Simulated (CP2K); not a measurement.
# revPBE-D3(BJ)/TZV2P-MOLOPT-PBE-GTH (core potential) run of C2H4Cl2 (1,1-dichloroethane), part 2 of 2

CP2K 2026.2. The steps go on from the part before.

## 3. The distorted shape at the same level

mol.inp reads:

```
&GLOBAL
  PROJECT mol
  RUN_TYPE ENERGY
  PRINT_LEVEL MEDIUM
&END GLOBAL

&FORCE_EVAL
  METHOD Quickstep
  &DFT
    BASIS_SET_FILE_NAME BASIS_MOLOPT_UZH
    POTENTIAL_FILE_NAME POTENTIAL_UZH
    CHARGE 0
    MULTIPLICITY 1
    ! Quickstep
    &QS
      METHOD GPW
      EPS_DEFAULT 1.0E-10
    &END QS
    &MGRID
      CUTOFF 400
      REL_CUTOFF 50
      NGRIDS 4
    &END MGRID
    &POISSON
      PERIODIC NONE
      POISSON_SOLVER MULTIPOLE
    &END POISSON
    ! self-consistent field
    &SCF
      SCF_GUESS ATOMIC
      EPS_SCF 1.0E-06
      MAX_SCF 100
      ADDED_MOS 5
      &DIAGONALIZATION
        ALGORITHM STANDARD
      &END DIAGONALIZATION
      &MIXING
        METHOD PULAY_MIXING
        ALPHA 0.4
        NBUFFER 4
      &END MIXING
    &END SCF
    ! functional
    &XC
      &XC_FUNCTIONAL
        &PBE
          PARAMETRIZATION REVPBE
        &END PBE
      &END XC_FUNCTIONAL
      &VDW_POTENTIAL
        POTENTIAL_TYPE PAIR_POTENTIAL
        &PAIR_POTENTIAL
          TYPE DFTD3(BJ)
          PARAMETER_FILE_NAME dftd3.dat
          REFERENCE_FUNCTIONAL revPBE
          R_CUTOFF 15
        &END PAIR_POTENTIAL
      &END VDW_POTENTIAL
    &END XC
    &PRINT
      &MOMENTS
        PERIODIC F
        REFERENCE COM
        MAX_MOMENT 1
      &END MOMENTS
      &MO ON
        ENERGIES T
        OCCUPATION_NUMBERS T
        NDIGITS 6
        &EACH
          QS_SCF 0
        &END EACH
        ADD_LAST NUMERIC
      &END MO
      &HIRSHFELD OFF
      &END HIRSHFELD
    &END PRINT
  &END DFT
  ! atoms, cell and kinds
  &SUBSYS
    &CELL
      ABC [angstrom] 10.1 10.2 9.2
      PERIODIC NONE
    &END CELL
    &COORD
      UNIT bohr
      C     -0.1157136     1.4051890    -0.3259532
      C     -0.8696198    -1.3227062    -0.0729567
      Cl     1.5751755    -3.3452234    -1.1741568
      Cl    -3.7261487    -1.9317461    -1.7311346
      H      0.2179175     1.8770158    -2.3032303
      H     -1.6200868     2.6103052     0.4074684
      H      2.1299670     1.8516670     1.0690748
      H     -1.2193137    -1.8657568     1.8772407
    &END COORD
    &TOPOLOGY
      &CENTER_COORDINATES
      &END CENTER_COORDINATES
    &END TOPOLOGY
    &KIND C
      BASIS_SET TZV2P-MOLOPT-PBE-GTH-q4
      POTENTIAL GTH-PBE-q4
    &END KIND
    &KIND Cl
      BASIS_SET TZV2P-MOLOPT-PBE-GTH-q7
      POTENTIAL GTH-PBE-q7
    &END KIND
    &KIND H
      BASIS_SET TZV2P-MOLOPT-PBE-GTH-q1
      POTENTIAL GTH-PBE-q1
    &END KIND
  &END SUBSYS
&END FORCE_EVAL
```

The run is started by

```
$ OMP_NUM_THREADS=1 cp2k.psmp -i mol.inp > mol.out 2>&1
```

The log of the run:

```text
CP2K| version string:                                       CP2K version 2026.2
 CP2K| Input file name                                                   mol.inp

 GLOBAL| Basis set file name                                    BASIS_MOLOPT_UZH
 GLOBAL| Potential file name                                       POTENTIAL_UZH
 GLOBAL| Coordinate file name                                      __STD_INPUT__
 GLOBAL| Method name                                                        CP2K
 GLOBAL| Project name                                                        mol
 GLOBAL| Run type                                                         ENERGY
 GLOBAL| FFT library                                                       FFTW3
 GLOBAL| Diagonalization library                                       ScaLAPACK
 GLOBAL| Global print level                                               MEDIUM
 GLOBAL| Total number of message passing processes                             1
 GLOBAL| Number of threads for this process                                    1
 GLOBAL| CPU model name                                                  UNKNOWN

 CELL| Volume [angstrom^3]:                                           947.784000
 CELL| Vector a [angstrom]:      10.100     0.000     0.000   |a| =    10.100000
 CELL| Vector b [angstrom]:       0.000    10.200     0.000   |b| =    10.200000
 CELL| Vector c [angstrom]:       0.000     0.000     9.200   |c| =     9.200000
 CELL| Angle (b,c), alpha [degree]:                                    90.000000
 CELL| Angle (a,c), beta  [degree]:                                    90.000000
 CELL| Angle (a,b), gamma [degree]:                                    90.000000
 CELL| Numerically orthorhombic:                                             YES
 CELL| Periodicity                                                          NONE

 GENERATE|  Preliminary Number of Bonds generated:                             0
 GENERATE|  Achieved consistency in connectivity generation.

 PW_GRID| Information for grid number                                          1
 PW_GRID| Cutoff [a.u.]                                                     30.6
 PW_GRID| spherical cutoff:                                                   NO
 PW_GRID|   Bounds   1              0      49                Points:          50
 PW_GRID|   Bounds   2              0      49                Points:          50
 PW_GRID|   Bounds   3              0      49                Points:          50
 PW_GRID| Volume element (a.u.^3)  0.5117E-01     Volume (a.u.^3)      6395.9635
 PW_GRID| Grid span                                                    HALFSPACE

 DFT| Spin restricted Kohn-Sham (RKS) calculation                            RKS
 DFT| Multiplicity                                                             1
 DFT| Number of spin states                                                    1
 DFT| Charge                                                                   0
 DFT| Self-interaction correction (SIC)                                       NO
 DFT| Cutoffs: density                                              1.000000E-10
 DFT|          gradient                                             1.000000E-10
 DFT|          tau                                                  1.000000E-10
 DFT|          cutoff_smoothing_range                               0.000000E+00
 DFT| XC density smoothing                                                  NONE
 DFT| XC derivatives                                                          PW

 FUNCTIONAL| PBE:

 vdW POTENTIAL|                                                   Pair Potential
 vdW POTENTIAL|          DFT-D3 (Version 3.1)
 vdW POTENTIAL|          Potential Form: S. Grimme et al, JCP 132: 154104 (2010)
 vdW POTENTIAL|          BJ Damping: S. Grimme et al, JCC 32: 1456 (2011)
 vdW POTENTIAL|          Cutoff Radius [Bohr]:                             28.35
 vdW POTENTIAL|          s6 Scaling Factor:                               1.0000
 vdW POTENTIAL|          a1 Damping Factor:                               0.5238
 vdW POTENTIAL|          s8 Scaling Factor:                               2.3550
 vdW POTENTIAL|          a2 Damping Factor:                               3.5016
 vdW POTENTIAL|          Cutoff for CN calculation:                   0.1000E-05

 QS| Method:                                                                 GPW
 QS| Density plane wave grid type                        NON-SPHERICAL FULLSPACE
 QS| Number of grid levels:                                                    4
 QS| Density cutoff [a.u.]:                                                200.0
 QS| Multi grid cutoff [a.u.]: 1) grid level                               200.0
 QS|                           2) grid level                                66.7
 QS|                           3) grid level                                22.2
 QS|                           4) grid level                                 7.4
 QS| Grid level progression factor:                                          3.0
 QS| Relative density cutoff [a.u.]:                                        25.0
 QS| Interaction thresholds: eps_pgf_orb:                                1.0E-05
 QS|                         eps_filter_matrix:                          0.0E+00
 QS|                         eps_core_charge:                            1.0E-12
 QS|                         eps_rho_gspace:                             1.0E-10
 QS|                         eps_rho_rspace:                             1.0E-10
 QS|                         eps_gvg_rspace:                             1.0E-05
 QS|                         eps_ppl:                                    1.0E-02
[... 140 lines left out ...]
  Step     Update method      Time    Convergence         Total energy    Change
[... 1 line left out ...]
  Decoupling Energy:                                               0.0000690194
[... 1 line left out ...]
  Decoupling Energy:                                               0.0000355590
[... 1 line left out ...]
  Decoupling Energy:                                               0.0000016532
[... 1 line left out ...]
  Decoupling Energy:                                               0.0000038202
[... 1 line left out ...]
  Decoupling Energy:                                               0.0000055420
[... 1 line left out ...]
  Decoupling Energy:                                               0.0000074585
[... 1 line left out ...]
  Decoupling Energy:                                               0.0000098953
[... 1 line left out ...]
  Decoupling Energy:                                               0.0000111501
[... 1 line left out ...]
  Decoupling Energy:                                               0.0000120373
[... 1 line left out ...]
  Decoupling Energy:                                               0.0000126500
[... 1 line left out ...]
  Decoupling Energy:                                               0.0000126198
[... 1 line left out ...]
  Decoupling Energy:                                               0.0000128161
[... 1 line left out ...]
  Decoupling Energy:                                               0.0000129352
[... 1 line left out ...]
  Decoupling Energy:                                               0.0000129302
[... 1 line left out ...]
  Decoupling Energy:                                               0.0000129547
[... 1 line left out ...]
  Decoupling Energy:                                               0.0000129711
[... 1 line left out ...]
  Decoupling Energy:                                               0.0000129651
[... 1 line left out ...]
  Decoupling Energy:                                               0.0000129708
[... 1 line left out ...]
  Decoupling Energy:                                               0.0000129728
[... 1 line left out ...]
  Decoupling Energy:                                               0.0000129732
[... 1 line left out ...]
  Decoupling Energy:                                               0.0000129737
[... 1 line left out ...]
  Decoupling Energy:                                               0.0000129741
[... 1 line left out ...]
  Decoupling Energy:                                               0.0000129740
[... 2 lines left out ...]
  *** SCF run converged in    23 steps ***

  Electronic density on regular grids:        -26.0000000000        0.0000000000
  Core density on regular grids:               25.9999999979       -0.0000000021
  Total charge density on r-space grids:       -0.0000000021
  Total charge density g-space grids:          -0.0000000021

  Overlap energy of the core charge distribution:               0.00000099923557
  Self energy of the core charge distribution:                -99.69199866914792
  Core Hamiltonian energy:                                     25.61751475112493
  Hartree energy:                                              41.05266836258049
  Exchange-correlation energy:                                -10.72770257379957
  Dispersion energy:                                           -0.01791614902006

  Total energy:                                               -43.76743327902657

 MO| EIGENVALUES AND OCCUPATION NUMBERS
 MO|
 MO|  Index      Eigenvalue [a.u.]        Eigenvalue [eV]             Occupation
 MO|      1              -0.837051             -22.777307               2.000000
 MO|      2              -0.756506             -20.585589               2.000000
 MO|      3              -0.673931             -18.338598               2.000000
[... 14 lines of this table left out ...]
 MO|     18               0.084981               2.312460               0.000000
 MO| Sum:                                                              26.000000
 MO| E(Fermi):           -0.262075 a.u.         -7.131414 eV
 MO| Band gap:            0.224038 a.u.          6.096392 eV

 !-----------------------------------------------------------------------------!
                     Mulliken Population Analysis

 #  Atom  Element  Kind  Atomic population                           Net charge
       1     C        1          3.878624                              0.121376
       2     C        1          3.577229                              0.422771
       3     Cl       2          7.288709                             -0.288709
[... 4 lines of this table left out ...]
       8     H        3          0.962421                              0.037579
 # Total charge                             26.000000                 -0.000000

 !-----------------------------------------------------------------------------!

 ELECTRIC/MAGNETIC MOMENTS
  Reference Point [Bohr]              9.44600605      8.17011375      7.82717303
  Charges
    Electronic=    -26.00000000    Core=    26.00000000    Total=    -0.00000000
  Dipoles are based on the traditional operator.
  Dipole moment [Debye]
    X=  0.9898619E-01 Y=  0.1495804E+01 Z=  0.1144444E+01  Total=      1.8859960

 ENERGY| Total FORCE_EVAL ( QS ) energy [hartree]            -43.767433279026569

 MEMORY| Estimated peak process memory [MiB]                                1104

 -------------------------------------------------------------------------------
 ----                             MULTIGRID INFO                            ----
 -------------------------------------------------------------------------------
 count for grid        1:          19126          cutoff [a.u.]          200.00
 count for grid        2:          18942          cutoff [a.u.]           66.67
 count for grid        3:           8576          cutoff [a.u.]           22.22
 count for grid        4:           3838          cutoff [a.u.]            7.41
 total gridlevel count  :          50482

 -------------------------------------------------------------------------------
 -                                                                             -
 -                                T I M I N G                                  -
 -                                                                             -
 -------------------------------------------------------------------------------
 SUBROUTINE                       CALLS  ASD         SELF TIME        TOTAL TIME
                                MAXIMUM       AVERAGE  MAXIMUM  AVERAGE  MAXIMUM
 CP2K                                 1  1.0    0.114    0.114   27.218   27.218
 qs_energies                          1  2.0    0.000    0.000   26.652   26.652
 scf_env_do_scf                       1  3.0    0.000    0.000   26.229   26.229
 scf_env_do_scf_inner_loop           23  4.0    0.002    0.002   26.229   26.229
 qs_ks_update_qs_env                 23  5.0    0.000    0.000   21.110   21.110
 rebuild_ks_matrix                   23  6.0    0.000    0.000   21.108   21.108
 qs_ks_build_kohn_sham_matrix        23  7.0    0.002    0.002   21.108   21.108
 qs_vxc_create                       23  8.0    0.000    0.000   16.315   16.315
 xc_vxc_pw_create                    23  9.0    0.204    0.204   16.315   16.315
 fft_wrap_pw1pw2                    419 10.1    0.006    0.006   12.939   12.939
 fft_wrap_pw1pw2_200                278 11.4    0.097    0.097   12.574   12.574
 xc_rho_set_and_dset_create          23 10.0    0.133    0.133   10.543   10.543
 fft3d_s                            420 12.1    7.694    7.694    7.702    7.702
 xc_functional_eval                  23 11.0    0.000    0.000    7.660    7.660
 pbe_lda_eval                        23 12.0    7.660    7.660    7.660    7.660
 -------------------------------------------------------------------------------

 -------------------------------------------------------------------------------
```

It took 28 s on 1 thread of Arm Neoverse V2, shared host; peak memory 1.1 GiB.

## 4. Summary of results

This closing draws on all 2 parts.

Level: revPBE-D3(BJ)/TZV2P-MOLOPT-PBE-GTH (core potential).

| quantity | value |
| --- | --- |
| first shape: total energy | -43.80188 Eh |
| first shape: dipole moment | 2.06 D |
| first shape: HOMO energy | -7.12 eV |
| first shape: LUMO energy | -0.98 eV |
| first shape: HOMO–LUMO gap | 6.14 eV |
| first shape: dispersion energy | -46.10 kJ/mol |
| distorted shape: total energy | -43.76743 Eh |
| distorted shape: dipole moment | 1.89 D |
| distorted shape: HOMO energy | -7.13 eV |
| distorted shape: LUMO energy | -1.04 eV |
| distorted shape: HOMO–LUMO gap | 6.10 eV |
| distorted shape: dispersion energy | -47.04 kJ/mol |
| energy change with the C1–H7 bond stretched from 1.091 to 1.419 Å | 0.937 eV |

What this shows: With the C1–H7 bond stretched from 1.091 to 1.419 Å the energy rises by 0.94 eV (21.6 kcal/mol). The first shape isn't relaxed at this level, so the change isn't measured from a minimum. Experiment gives 2.06 D for the dipole moment (NIST CCCBDB), so the computed value is within 0.01 D.
